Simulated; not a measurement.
**Rh: computed property card**

Rh:
```
Rh
1.0
    0.00000     1.89665     1.89665
    1.89665     0.00000     1.89665
    1.89665     1.89665     0.00000
Rh
1
Direct
  0.00000   0.00000   0.00000
```

Space group Fm-3m (No. 225), fcc (Cu type); conventional cell a = 3.793 Å, b = 3.793 Å, c = 3.793 Å, α = 90.00°, β = 90.00°, γ = 90.00°.

Method: the unnamed program at the PBE+D3(BJ) level (PAW). Structure relaxed to zero pressure with the same functional. Other levels are named where they apply.

**Cell and energy**

| Quantity | Result |
|---|---|
| Volume per atom | 13.65 Å³ |
| Density | 12.52 g/cm³ |

**Electronic structure**

| Item | Value |
|---|---|
| Electronic character | metallic (no gap) |
| Density of states at the Fermi level | 1.3 states/eV per atom (mean over ±0.08 eV) |

Measured values beside these (the calculation is for a static lattice, so differences also hold thermal and zero-point effects unless the basis says static lattice):

| quantity | measured | PBE+D3(BJ) | basis and source |
|---|---|---|---|
| a (Å) | 3.794 | 3.793 | static lattice; 0 K; static lattice: zero-point anharmonic expansion removed; as given in Daniel Mejia-Rodriguez, S. B. Trickey, Physical review. B. (2018), arXiv:1807.09216 |

The PBE+D3(BJ) relaxation kept the symmetry of its start. No spin polarisation was allowed. The pairwise dispersion correction was not fitted to metals. Spin–orbit coupling is left out wherever it is not named.

Potentials: the later of the program's two PAW sets.
